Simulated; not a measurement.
According to r²SCAN in a plane-wave PAW code, PtSe2 in the CdI2 type structure (P-3m1) relaxes to a = 3.717 Å, c = 5.829 Å. Pt has 6 nearest neighbours from 2.52 Å (octahedral); Se has 3 nearest neighbours from 2.52 Å (trigonal pyramidal). Against the elements it lies at -460 meV/atom, with no fitted shifts.

The Kohn–Sham gap is 0.55 eV (indirect).

Measured, for comparison: gap (eV) 0.00 [semimetal, ARPES; temperature not stated; as given in Two-dimensional noble-metal chalcogenides and phosphochalcogenides, Angew. Chem. Int. Ed. (2020), anie201914886, PMC7463173] against 0.55 (no spin–orbit coupling); a (Å) 3.727 [temperature not stated; as given in Torbjörn Björkman, The Journal of Chemical Physics (2014), arXiv:1406.2436] against 3.717; c (Å) 5.074 [temperature not stated; as given in Torbjörn Björkman, The Journal of Chemical Physics (2014), arXiv:1406.2436] against 5.829. The calculation is for a static lattice.

The r²SCAN relaxation kept the symmetry of its start. No spin polarisation was allowed. A crystal of weakly bound layers computed without a dispersion correction: the cell and the soft elastic constants depend strongly on that. The references are the lowest solids computed at this level, not always the standard phases. Scalar-relativistic: spin–orbit coupling is off unless named, which matters more the heavier the elements.

Potentials: the later of the program's two PAW sets.
